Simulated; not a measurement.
System: C₂H₄S, charge 0, singlet. C2H4S (SMILES C1CS1).
B3LYP-D3(BJ)/def2-TZVP minimum from the program:
```xyz
7

C      0.0060    -0.7464    -0.7914
S     -0.0041     0.0076     0.8672
C      0.0015     0.7325    -0.8043
H     -0.9035    -1.2637    -1.0683
H      0.9212    -1.2581    -1.0598
H      0.9136     1.2450    -1.0816
H     -0.9112     1.2394    -1.0901
```

Wanted: enthalpy of formation at 298 K (by atomisation, with harmonic B3LYP-D3(BJ) thermal terms and the atoms' measured values of the G2/97 table; no spin-orbit terms), in kJ/mol. Open shells are spin-unrestricted; no spin-orbit coupling. CBS(X,Y): correlation extrapolated as X^-3, Hartree-Fock from the larger set (Q,5: extrapolated as (X+1)exp(-9√X)). A bracket is a step between two methods taken in the basis named. The functionals are non-relativistic, so their misses hold any scalar relativity. Double hybrids freeze cores in their MP2 part. 'core' is core correlation in cc-pwCVTZ (1s frozen past Ne), 'X2C' scalar relativity in cc-pVTZ-DK, both at CCSD(T). For partners of very few electrons the exact lower level stands in for a higher one.

Measured: 19.6 kcal/mol, 82.0 kJ/mol (G2/97 table in ASE (Curtiss et al.)); atomic spin-orbit terms, which the calculations lack, would raise the computed values.

Task: What does PBE/def2-TZVPD give here, and how do the other levels compare?

Result: PBE gives 17.2 kJ/mol, 64.8 kJ/mol below it. Errors of the others: r2SCAN/def2-TZVPD -13.6; B3LYP/def2-TZVPD 21.6; PBE0/def2-TZVPD -22.1; wB97M-V/def2-TZVPD -14.9; B2PLYP/def2-TZVPD 33.7; CCSD(T)/CBS(cc-pV(Q+d)Z,cc-pV(5+d)Z) + core + X2C -9.7; CCSD(T)/CBS(cc-pV(Q+d)Z,cc-pV(5+d)Z) + [CCSDT(Q) - CCSD(T)]/cc-pV(D+d)Z + core + X2C -11.6 kJ/mol. Nearer than PBE: r2SCAN/def2-TZVPD, B3LYP/def2-TZVPD, PBE0/def2-TZVPD, wB97M-V/def2-TZVPD, B2PLYP/def2-TZVPD, CCSD(T)/CBS(cc-pV(Q+d)Z,cc-pV(5+d)Z) + core + X2C, CCSD(T)/CBS(cc-pV(Q+d)Z,cc-pV(5+d)Z) + [CCSDT(Q) - CCSD(T)]/cc-pV(D+d)Z + core + X2C. The highest level lies far from the tabulated value, which was not checked at its source: missing terms (atomic spin-orbit coupling explains a part) or a fault of the table are possible. The rigid three-membered ring has no other conformer.
